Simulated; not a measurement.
# C2H6F radical: geometry at several levels, part 3 of 3

The task, for C2H6F radical: geometry at several levels. Spin multiplicity 2.

Gaussian bases. Earlier steps stand in the parts before.

## (5) Relaxation, LDA/def2-SVP

Input file input.yaml:

```yaml
crystal:
  periodic: [false, false, false]
  atoms:
    - { symbol: F, position_ang: [-0.06576588, -0.96100147, 1.36090616] }
    - { symbol: C, position_ang: [-0.93853789, 0.5725809, -0.80000044] }
    - { symbol: C, position_ang: [0.50265061, 0.56857327, -1.16508132] }
    - { symbol: H, position_ang: [-0.59994509, -0.56429245, 0.67808364] }
    - { symbol: H, position_ang: [-1.34099227, 1.37030201, -0.15265977] }
    - { symbol: H, position_ang: [-1.67281611, 0.00996621, -1.40066664] }
    - { symbol: H, position_ang: [1.14547907, 0.78634257, -0.2883538] }
    - { symbol: H, position_ang: [0.72689961, 1.35181332, -1.93196588] }
    - { symbol: H, position_ang: [0.82271795, -0.40026436, -1.59824195] }
magnetization:
  spin_polarized: true
  initial_magnetization: 1
basis:
  gaussian: { orbitals: def2-SVP }
hamiltonian:
  xc: lda
relax:
  f_tol: 0.002
  max_steps: 150
```

Run with:

```console
$ dft run input.yaml --threads 2 --pin off --max-ram 5120MiB --backend cpu --events-out ev --progress --plain --runs-dir out
```

What it wrote:

```text
Warning: RAYON_NUM_THREADS=2 ignored (pool sized by the plan → 2); use --threads N
The last accepted step is kept in <dir> (removed where the run ends without a failure and the disk answers)
Engine: dft, x86_64-unknown-linux-gnu
Functional definition: SPW92
  exchange = slater_x
  correlation = pw_c
812 factors; their error is unknown
mean field evaluation 1: about -4836.7755 eV, gradient 4.0e1 eV
mean field evaluation 2: about -4828.0405 eV, gradient 5.9e1 eV
mean field evaluation 4: about -4844.4626 eV, gradient 5.9e-1 eV
mean field evaluation 8: about -4844.4290 eV, gradient 1.6e-1 eV
mean field evaluation 16: about -4844.4291 eV, gradient 4.8e-5 eV
mean field -4844.42910814 eV, -178.0294860520 hartree, gradient 4.8e-5 eV, S^2 0.751957; 0 other end points of the search recorded, 0 dependent functions left out
the calculation of the forces begins
reference -4844.42913328 eV, -178.0294869761 hartree; 14, 13 occupied and 58, 59 virtual orbitals, 812 factors
relax step   1: F+E_penalty+E_count = -4844.42910814 eV  Δ(F+E_penalty+E_count) = +0.000e0 eV  max|allowed force component| = 6.422e-1 eV/Å  Δτ_max = 0.0000 Å  (26 SCF iters, accepted)
these checks for a lower state are left out or cut short: starts, cluster_reference, orbital_swaps, neighbouring_geometries, increment
812 factors; their error is unknown
mean field -4844.45591699 eV, -178.0304712592 hartree, gradient 2.2e-5 eV, S^2 0.751917; 0 other end points of the search recorded, 0 dependent functions left out
the calculation of the forces begins
reference -4844.45594170 eV, -178.0304721671 hartree; 14, 13 occupied and 58, 59 virtual orbitals, 812 factors
relax step   2: F+E_penalty+E_count = -4844.45591699 eV  Δ(F+E_penalty+E_count) = -2.681e-2 eV  max|allowed force component| = 2.798e-1 eV/Å  Δτ_max = 0.1946 Å  (28 SCF iters, accepted)
these checks for a lower state are left out or cut short: starts, cluster_reference, orbital_swaps, neighbouring_geometries, increment
812 factors; their error is unknown
mean field -4844.46231347 eV, -178.0307063257 hartree, gradient 6.6e-6 eV, S^2 0.751889; 0 other end points of the search recorded, 0 dependent functions left out
the calculation of the forces begins
reference -4844.46233813 eV, -178.0307072318 hartree; 14, 13 occupied and 58, 59 virtual orbitals, 812 factors
relax step   3: F+E_penalty+E_count = -4844.46231347 eV  Δ(F+E_penalty+E_count) = -6.396e-3 eV  max|allowed force component| = 8.671e-2 eV/Å  Δτ_max = 0.0633 Å  (30 SCF iters, accepted)
these checks for a lower state are left out or cut short: starts, cluster_reference, orbital_swaps, neighbouring_geometries, increment
812 factors; their error is unknown
mean field evaluation 32: about -4844.4977 eV, gradient 5.0e-3 eV
mean field -4844.46340399 eV, -178.0307464015 hartree, gradient 7.9e-6 eV, S^2 0.751874; 0 other end points of the search recorded, 0 dependent functions left out
the calculation of the forces begins
reference -4844.46342862 eV, -178.0307473064 hartree; 14, 13 occupied and 58, 59 virtual orbitals, 812 factors
relax step   4: F+E_penalty+E_count = -4844.46340399 eV  Δ(F+E_penalty+E_count) = -1.091e-3 eV  max|allowed force component| = 1.357e-2 eV/Å  Δτ_max = 0.0234 Å  (30 SCF iters, accepted)
these checks for a lower state are left out or cut short: starts, cluster_reference, orbital_swaps, neighbouring_geometries, increment
812 factors; their error is unknown
mean field -4844.46354301 eV, -178.0307515104 hartree, gradient 8.4e-6 eV, S^2 0.751875; 0 other end points of the search recorded, 0 dependent functions left out
the calculation of the forces begins
reference -4844.46356763 eV, -178.0307524152 hartree; 14, 13 occupied and 58, 59 virtual orbitals, 812 factors
relax step   5: F+E_penalty+E_count = -4844.46354301 eV  Δ(F+E_penalty+E_count) = -1.390e-4 eV  max|allowed force component| = 1.484e-2 eV/Å  Δτ_max = 0.0101 Å  (31 SCF iters, accepted)
these checks for a lower state are left out or cut short: starts, cluster_reference, orbital_swaps, neighbouring_geometries, increment
812 factors; their error is unknown
mean field -4844.46361377 eV, -178.0307541108 hartree, gradient 1.1e-5 eV, S^2 0.751872; 0 other end points of the search recorded, 0 dependent functions left out
the calculation of the forces begins
reference -4844.46363840 eV, -178.0307550158 hartree; 14, 13 occupied and 58, 59 virtual orbitals, 812 factors
relax step   6: F+E_penalty+E_count = -4844.46361377 eV  Δ(F+E_penalty+E_count) = -7.076e-5 eV  max|allowed force component| = 6.690e-3 eV/Å  Δτ_max = 0.0091 Å  (24 SCF iters, accepted)
these checks for a lower state are left out or cut short: starts, cluster_reference, orbital_swaps, neighbouring_geometries, increment
812 factors; their error is unknown
mean field -4844.46363796 eV, -178.0307549998 hartree, gradient 1.1e-5 eV, S^2 0.751872; 0 other end points of the search recorded, 0 dependent functions left out
the calculation of the forces begins
reference -4844.46366259 eV, -178.0307559048 hartree; 14, 13 occupied and 58, 59 virtual orbitals, 812 factors
relax step   7: F+E_penalty+E_count = -4844.46363796 eV  Δ(F+E_penalty+E_count) = -2.419e-5 eV  max|allowed force component| = 1.201e-2 eV/Å  Δτ_max = 0.0072 Å  (23 SCF iters, accepted)
these checks for a lower state are left out or cut short: starts, cluster_reference, orbital_swaps, neighbouring_geometries, increment
812 factors; their error is unknown
mean field -4844.46366906 eV, -178.0307561427 hartree, gradient 1.7e-5 eV, S^2 0.751874; 0 other end points of the search recorded, 0 dependent functions left out
the calculation of the forces begins
reference -4844.46369369 eV, -178.0307570478 hartree; 14, 13 occupied and 58, 59 virtual orbitals, 812 factors
relax step   8: F+E_penalty+E_count = -4844.46366906 eV  Δ(F+E_penalty+E_count) = -3.110e-5 eV  max|allowed force component| = 5.727e-3 eV/Å  Δτ_max = 0.0079 Å  (23 SCF iters, accepted)
these checks for a lower state are left out or cut short: starts, cluster_reference, orbital_swaps, neighbouring_geometries, increment
812 factors; their error is unknown
mean field evaluation 64: about -4844.4634 eV, gradient 1.8e-1 eV
mean field -4844.46368016 eV, -178.0307565505 hartree, gradient 8.4e-6 eV, S^2 0.751874; 0 other end points of the search recorded, 0 dependent functions left out
the calculation of the forces begins
reference -4844.46370479 eV, -178.0307574557 hartree; 14, 13 occupied and 58, 59 virtual orbitals, 812 factors
relax step   9: F+E_penalty+E_count = -4844.46368016 eV  Δ(F+E_penalty+E_count) = -1.110e-5 eV  max|allowed force component| = 4.373e-3 eV/Å  Δτ_max = 0.0073 Å  (23 SCF iters, accepted)
these checks for a lower state are left out or cut short: starts, cluster_reference, orbital_swaps, neighbouring_geometries, increment
812 factors; their error is unknown
mean field -4844.46368602 eV, -178.0307567659 hartree, gradient 2.2e-5 eV, S^2 0.751875; 0 other end points of the search recorded, 0 dependent functions left out
the calculation of the forces begins
reference -4844.46371065 eV, -178.0307576711 hartree; 14, 13 occupied and 58, 59 virtual orbitals, 812 factors
relax step  10: F+E_penalty+E_count = -4844.46368602 eV  Δ(F+E_penalty+E_count) = -5.863e-6 eV  max|allowed force component| = 2.374e-3 eV/Å  Δτ_max = 0.0043 Å  (21 SCF iters, accepted)
these checks for a lower state are left out or cut short: starts, cluster_reference, orbital_swaps, neighbouring_geometries, increment
812 factors; their error is unknown
mean field -4844.46369433 eV, -178.0307570712 hartree, gradient 8.4e-6 eV, S^2 0.751876; 0 other end points of the search recorded, 0 dependent functions left out
the calculation of the forces begins
reference -4844.46371896 eV, -178.0307579765 hartree; 14, 13 occupied and 58, 59 virtual orbitals, 812 factors
relax step  11: F+E_penalty+E_count = -4844.46369433 eV  Δ(F+E_penalty+E_count) = -8.306e-6 eV  max|allowed force component| = 5.718e-3 eV/Å  Δτ_max = 0.0111 Å  (31 SCF iters, accepted)
these checks for a lower state are left out or cut short: starts, cluster_reference, orbital_swaps, neighbouring_geometries, increment
812 factors; their error is unknown
mean field -4844.46369787 eV, -178.0307572013 hartree, gradient 1.1e-5 eV, S^2 0.751877; 0 other end points of the search recorded, 0 dependent functions left out
the calculation of the forces begins
reference -4844.46372251 eV, -178.0307581067 hartree; 14, 13 occupied and 58, 59 virtual orbitals, 812 factors
relax step  12: F+E_penalty+E_count = -4844.46369787 eV  Δ(F+E_penalty+E_count) = -3.542e-6 eV  max|allowed force component| = 3.251e-3 eV/Å  Δτ_max = 0.0066 Å  (23 SCF iters, accepted)
these checks for a lower state are left out or cut short: starts, cluster_reference, orbital_swaps, neighbouring_geometries, increment
812 factors; their error is unknown
mean field -4844.46369953 eV, -178.0307572622 hartree, gradient 7.9e-6 eV, S^2 0.751876; 0 other end points of the search recorded, 0 dependent functions left out
the calculation of the forces begins
reference -4844.46372417 eV, -178.0307581676 hartree; 14, 13 occupied and 58, 59 virtual orbitals, 812 factors
relax step  13: F+E_penalty+E_count = -4844.46369953 eV  Δ(F+E_penalty+E_count) = -1.656e-6 eV  max|allowed force component| = 1.819e-3 eV/Å  Δτ_max = 0.0027 Å  (23 SCF iters, accepted)
812 factors; their error is unknown
mean field evaluation 96: about -4836.8407 eV, gradient 4.0e1 eV
mean field -4844.46369953 eV, -178.0307572622 hartree, gradient 8.0e-6 eV, S^2 0.751876; 1 other end points of the search recorded, 0 dependent functions left out
the calculation of the forces begins
reference -4844.46372417 eV, -178.0307581676 hartree; 14, 13 occupied and 58, 59 virtual orbitals, 812 factors
Total energy: -4844.46372417 eV, -178.0307581676 hartree
Atom 0 at    -0.049069    -0.838659     1.293107 Å, force    -0.001165     0.000953    -0.001819 eV/Å
Atom 1 at    -0.932034     0.536121    -0.779028 Å, force     0.000488    -0.000014    -0.000731 eV/Å
Atom 2 at     0.490532     0.539238    -1.142930 Å, force    -0.000381    -0.000241     0.000815 eV/Å
Atom 3 at    -0.590639    -0.476737     0.579724 Å, force     0.001216    -0.000991     0.001784 eV/Å
Atom 4 at    -1.335585     1.341246    -0.136067 Å, force    -0.000182     0.000253     0.000233 eV/Å
Atom 5 at    -1.670442    -0.031719    -1.375254 Å, force     0.000099     0.000042     0.000134 eV/Å
Atom 6 at     1.130281     0.692277    -0.245897 Å, force    -0.000218    -0.000183    -0.000825 eV/Å
Atom 7 at     0.730490     1.374392    -1.852478 Å, force    -0.000021     0.000069     0.000162 eV/Å
Atom 8 at     0.806156    -0.402138    -1.639157 Å, force     0.000165     0.000113     0.000247 eV/Å
Dipole moment:    -0.120845     0.272926    -0.450412 e Å
```

Wall time 19 s (2 threads of Intel Xeon at 2.50GHz (Skylake/Cascade Lake), shared host); peak memory 0.14 GiB.

Relaxation path:

| step | E - E(step 1) (eV) | largest force component (eV/Å) |
| --- | --- | --- |
| 1 | 0.0000 | 0.6422 |
| 2 | -0.0268 | 0.2798 |
| 3 | -0.0332 | 0.0867 |
| 4 | -0.0343 | 0.0136 |
| 5 | -0.0344 | 0.0148 |
| 6 | -0.0345 | 0.0067 |
| 7 | -0.0345 | 0.0120 |
| 8 | -0.0346 | 0.0057 |
| 9 | -0.0346 | 0.0044 |
| 10 | -0.0346 | 0.0024 |
| 11 | -0.0346 | 0.0057 |
| 12 | -0.0346 | 0.0033 |
| 13 | -0.0346 | 0.0018 |

Step 1 is the start.

Before: Bond lengths: C2–C3 1.487 Å, F1–H4 0.953 Å, C2–H5 1.103 Å, C2–H6 1.103 Å, C3–H7 1.109 Å, C3–H8 1.119 Å, C3–H9 1.108 Å. Angles: C2–C3–H7 111.6°, C2–C3–H8 111.1°, C2–C3–H9 112.2°, H7–C3–H8 106.8°, H7–C3–H9 108.3°, H8–C3–H9 106.6°, C3–C2–H5 120.0°, C3–C2–H6 120.7°, H5–C2–H6 116.5°.

After: Bond lengths: C2–C3 1.468 Å, F1–H4 0.966 Å, C2–H5 1.107 Å, C2–H6 1.106 Å, C3–H7 1.112 Å, C3–H8 1.122 Å, C3–H9 1.110 Å. Angles: C2–C3–H7 111.0°, C2–C3–H8 111.4°, C2–C3–H9 112.6°, H7–C3–H8 106.5°, H7–C3–H9 108.3°, H8–C3–H9 106.7°, C3–C2–H5 119.7°, C3–C2–H6 121.0°, H5–C2–H6 116.3°.

## (6) Relaxation, PBE-D4/def2-SVP

Edit input.yaml of step 5 so:

```diff
@@ -18,3 +18,4 @@
 hamiltonian:
-  xc: lda
+  xc: pbe
+  dispersion: d4
 relax:
```

Run with:

```console
$ dft run input.yaml --threads 2 --pin off --max-ram 5120MiB --backend cpu --events-out ev --progress --plain --runs-dir out
```

What it wrote (excerpt; [...] marks lines left out):

```text
Warning: RAYON_NUM_THREADS=2 ignored (pool sized by the plan → 2); use --threads N
[...]
Functional definition: PBE
[...]
812 factors; their error is unknown
[...]
mean field -4877.41347301 eV, -179.2416391037 hartree, gradient 5.4e-5 eV, S^2 0.753001; 0 other end points of the search recorded, 0 dependent functions left out
[...]
reference -4877.41350007 eV, -179.2416400980 hartree; 14, 13 occupied and 58, 59 virtual orbitals, 812 factors
[...]
Atom 4 at    -1.343240     1.454468    -0.183142 Å, force    -0.000060     0.000037     0.000013 eV/Å
Atom 5 at    -1.663773     0.002579    -1.326886 Å, force     0.000063     0.000009    -0.000005 eV/Å
Atom 6 at     1.152595     0.957947    -0.320216 Å, force    -0.000082    -0.000094    -0.000131 eV/Å
Atom 7 at     0.703320     1.246563    -2.025175 Å, force    -0.000047    -0.000117     0.000125 eV/Å
Atom 8 at     0.845580    -0.428001    -1.419022 Å, force     0.000023    -0.000065     0.000047 eV/Å
Dipole moment:    -0.124373     0.327538    -0.386431 e Å
```

Run time: 50 s. Hardware: 2 threads of Intel Xeon at 2.50GHz (Skylake/Cascade Lake), shared host; peak memory 0.15 GiB.

Step by step:

```
step  E - E(step 1) (eV)  largest force component (eV/Å)
   1              0.0000                          0.0242
   2              0.0000                          0.0076
   3             -0.0001                          0.0035
   4             -0.0001                          0.0086
   5             -0.0001                          0.0209
   6             -0.0001                          0.0092
   7             -0.0002                          0.0062
   8             -0.0002                          0.0147
   9             -0.0002                          0.0111
  10             -0.0003                          0.0103
  11             -0.0003                          0.0074
  12             -0.0003                          0.0090
  13             -0.0003                          0.0089
  14             -0.0003                          0.0060
  15             -0.0003                          0.0044
  16             -0.0003                          0.0028
  17             -0.0003                          0.0032
  18             -0.0003                          0.0021
  19             -0.0003                          0.0006
```

Step 1 is the start.

Before: Bond lengths: C2–C3 1.487 Å, F1–H4 0.953 Å, C2–H5 1.103 Å, C2–H6 1.103 Å, C3–H7 1.109 Å, C3–H8 1.119 Å, C3–H9 1.108 Å. Angles: C2–C3–H7 111.6°, C2–C3–H8 111.1°, C2–C3–H9 112.2°, H7–C3–H8 106.8°, H7–C3–H9 108.3°, H8–C3–H9 106.6°, C3–C2–H5 120.0°, C3–C2–H6 120.7°, H5–C2–H6 116.5°.

After: Bond lengths: C2–C3 1.487 Å, F1–H4 0.953 Å, C2–H5 1.103 Å, C2–H6 1.103 Å, C3–H7 1.108 Å, C3–H8 1.119 Å, C3–H9 1.108 Å. Angles: C2–C3–H7 112.0°, C2–C3–H8 111.0°, C2–C3–H9 112.0°, H7–C3–H8 106.7°, H7–C3–H9 108.1°, H8–C3–H9 106.7°, C3–C2–H5 120.3°, C3–C2–H6 120.3°, H5–C2–H6 116.5°.

## (7) Relaxation, PBE0-D4/def2-TZVPP

Edit input.yaml of step 6 so:

```diff
@@ -16,5 +16,5 @@
 basis:
-  gaussian: { orbitals: def2-SVP }
+  gaussian: { orbitals: def2-TZVPP }
 hamiltonian:
-  xc: pbe
+  xc: pbe0
   dispersion: d4
```

Run with:

```console
$ dft run input.yaml --threads 2 --pin off --max-ram 5120MiB --backend cpu --events-out ev --progress --plain --runs-dir out
```

What it wrote (excerpt; [...] marks lines left out):

```text
Warning: RAYON_NUM_THREADS=2 ignored (pool sized by the plan → 2); use --threads N
[...]
Functional definition: PBE0
[...]
870 factors; their error is unknown
[...]
mean field -4883.99042961 eV, -179.4833378005 hartree, gradient 4.0e-5 eV, S^2 0.754765; 0 other end points of the search recorded, 0 dependent functions left out
[...]
reference -4883.99045396 eV, -179.4833386954 hartree; 14, 13 occupied and 163, 164 virtual orbitals, 870 factors
[...]
Atom 4 at    -1.244042     1.397582    -0.134028 Å, force    -0.000393    -0.000157     0.000210 eV/Å
Atom 5 at    -1.583491    -0.038988    -1.244382 Å, force     0.000285     0.000462    -0.000081 eV/Å
Atom 6 at     1.222727     1.036039    -0.482733 Å, force    -0.000398    -0.000602    -0.000854 eV/Å
Atom 7 at     0.631513     1.300998    -2.116190 Å, force     0.000287    -0.000913     0.000151 eV/Å
Atom 8 at     0.896688    -0.341399    -1.549851 Å, force     0.000470     0.000105    -0.000395 eV/Å
Dipole moment:    -0.020946     0.373704    -0.475081 e Å
```

Wall time 100 s (2 threads of Intel Xeon at 2.50GHz (Skylake/Cascade Lake), shared host); peak memory 0.36 GiB.

Step by step:

```csv
step,energy from step 1 (eV),largest force component (eV/Å)
1,0.0000,0.5848
2,-0.0345,1.1262
3,-0.0574,0.7007
4,-0.0668,0.1805
5,-0.0686,0.0754
6,-0.0694,0.0301
7,-0.0696,0.0073
8,-0.0698,0.0461
9,-0.0698,0.0260
10,-0.0699,0.0055
11,-0.0699,0.0033
12,-0.0699,0.0013
```

Step 1 is the start.

Before: Bond lengths: C2–C3 1.487 Å, F1–H4 0.953 Å, C2–H5 1.103 Å, C2–H6 1.103 Å, C3–H7 1.109 Å, C3–H8 1.119 Å, C3–H9 1.108 Å. Angles: C2–C3–H7 111.6°, C2–C3–H8 111.1°, C2–C3–H9 112.2°, H7–C3–H8 106.8°, H7–C3–H9 108.3°, H8–C3–H9 106.6°, C3–C2–H5 120.0°, C3–C2–H6 120.7°, H5–C2–H6 116.5°.

After: Bond lengths: C2–C3 1.479 Å, F1–H4 0.934 Å, C2–H5 1.084 Å, C2–H6 1.084 Å, C3–H7 1.092 Å, C3–H8 1.100 Å, C3–H9 1.091 Å. Angles: C2–C3–H7 112.0°, C2–C3–H8 110.8°, C2–C3–H9 112.0°, H7–C3–H8 106.6°, H7–C3–H9 108.6°, H8–C3–H9 106.6°, C3–C2–H5 120.3°, C3–C2–H6 120.3°, H5–C2–H6 116.9°.

## (8) Relaxation, MP2/def2-TZVPP

Input file input.yaml:

```yaml
crystal:
  periodic: [false, false, false]
  atoms:
    - { symbol: F, position_ang: [-0.40865276, -1.225998, 1.45958787] }
    - { symbol: C, position_ang: [-0.85606202, 0.60002476, -0.75711919] }
    - { symbol: C, position_ang: [0.54126828, 0.64270715, -1.23924103] }
    - { symbol: H, position_ang: [-0.62025885, -0.63694597, 0.76597587] }
    - { symbol: H, position_ang: [-1.24404175, 1.3975822, -0.13402765] }
    - { symbol: H, position_ang: [-1.58349119, -0.03898796, -1.24438223] }
    - { symbol: H, position_ang: [1.22272733, 1.03603868, -0.48273297] }
    - { symbol: H, position_ang: [0.63151313, 1.300998, -2.11618955] }
    - { symbol: H, position_ang: [0.89668784, -0.34139886, -1.54985113] }
magnetization:
  spin_polarized: true
  initial_magnetization: 1
basis:
  gaussian: { orbitals: def2-TZVPP }
correlation:
  method: mp2
scf:
  omitted_lower_state_checks: [cluster_reference]
relax:
  f_tol: 0.002
  max_steps: 40
```

Run with:

```console
$ dft run input.yaml --threads 2 --pin off --max-ram 5120MiB --backend cpu --events-out ev --progress --plain --runs-dir out
```

What it wrote (excerpt; [...] marks lines left out):

```text
Warning: RAYON_NUM_THREADS=2 ignored (pool sized by the plan → 2); use --threads N
[...]
Functional definition: HF
[...]
1175 factors; integrals over basis functions are off by at most 2.6e-4 eV
[...]
mean field -4862.58713109 eV, -178.6967810875 hartree, gradient 2.0e-6 eV, S^2 0.762650; 0 other end points of the search recorded, 0 dependent functions left out
[...]
Atom 5 at    -1.606686     0.006340    -1.290801 Å, force    -0.000550    -0.000562    -0.000208 eV/Å
Atom 6 at     1.196237     1.018235    -0.457300 Å, force     0.000590     0.000024     0.000057 eV/Å
Atom 7 at     0.659657     1.286715    -2.106277 Å, force    -0.000571     0.000218    -0.000039 eV/Å
Atom 8 at     0.871475    -0.353915    -1.520984 Å, force     0.000195    -0.000021     0.000057 eV/Å
Dipole moment:    -0.053757     0.351695    -0.437106 e Å
Checks for a lower state left out: cluster_reference
```

Run time: 3.1 min. Hardware: 2 threads of Intel Xeon at 2.50GHz (Skylake/Cascade Lake), shared host; peak memory 0.82 GiB.

Step by step:

| step | energy from step 1 (eV) | largest force component (eV/Å) |
| --- | --- | --- |
| 1 | 0.0000 | 0.3793 |
| 2 | -0.0062 | 0.1620 |
| 3 | -0.0065 | 0.0884 |
| 4 | -0.0073 | 0.0263 |
| 5 | -0.0074 | 0.0194 |
| 6 | -0.0075 | 0.0173 |
| 7 | -0.0075 | 0.0022 |
| 8 | -0.0075 | 0.0011 |

Step 1 is the start.

Before: Bond lengths: C2–C3 1.479 Å, F1–H4 0.934 Å, C2–H5 1.084 Å, C2–H6 1.084 Å, C3–H7 1.092 Å, C3–H8 1.100 Å, C3–H9 1.091 Å. Angles: C2–C3–H7 112.0°, C2–C3–H8 110.8°, C2–C3–H9 112.0°, H7–C3–H8 106.6°, H7–C3–H9 108.6°, H8–C3–H9 106.6°, C3–C2–H5 120.3°, C3–C2–H6 120.3°, H5–C2–H6 116.9°.

After: Bond lengths: C2–C3 1.487 Å, F1–H4 0.929 Å, C2–H5 1.079 Å, C2–H6 1.079 Å, C3–H7 1.088 Å, C3–H8 1.095 Å, C3–H9 1.088 Å. Angles: C2–C3–H7 111.7°, C2–C3–H8 110.6°, C2–C3–H9 111.7°, H7–C3–H8 107.0°, H7–C3–H9 108.6°, H8–C3–H9 107.0°, C3–C2–H5 120.2°, C3–C2–H6 120.2°, H5–C2–H6 117.1°.

## (9) Geometries side by side

| level | C2–C3 (Å) | rotational constants (MHz) | dipole (D) | CPU time |
| --- | --- | --- | --- | --- |
| HF/STO-3G | 1.5163 | 24425, 2997.6, 2765.6 | 1.59 | 17 s |
| HF/6-31G* | 1.5000 | 21197, 4082.8, 3579.7 | 2.50 | 45 s |
| LDA/def2-SVP | 1.4684 | 21626, 5766.5, 4846.1 | 2.60 | 33 s |
| PBE-D4/def2-SVP | 1.4869 | 21144, 5220.5, 4436.5 | 2.51 | 93 s |
| PBE0-D4/def2-TZVPP | 1.4788 | 23899, 4234.7, 3774.7 | 2.91 | 3.1 min |
| MP2/def2-TZVPP | 1.4869 | 22831, 4166.5, 3692.3 | 2.71 | 5.8 min |

Constants are for the commonest isotopes at the equilibrium geometry; times are CPU times of the relaxations.

## (10) What came out

This closing draws on all 3 parts.

| quantity | value |
| --- | --- |
| C2–C3 at MP2/def2-TZVPP | 1.487 Å |

The C–C distance spreads over 0.048 Å, from LDA/def2-SVP (shortest) to HF/STO-3G. Measured dipole moment of C2H6F: 2.7 D (0.37 K; molecule matrix; quoted in “Spectroscopy of free radicals and radical containing entrance-channel complexes in superfluid helium nano-droplets”, 2006, arxiv:physics/0609052). This calculation gives 2.71 D (+0.3 %). That is MP2/def2-TZVPP.
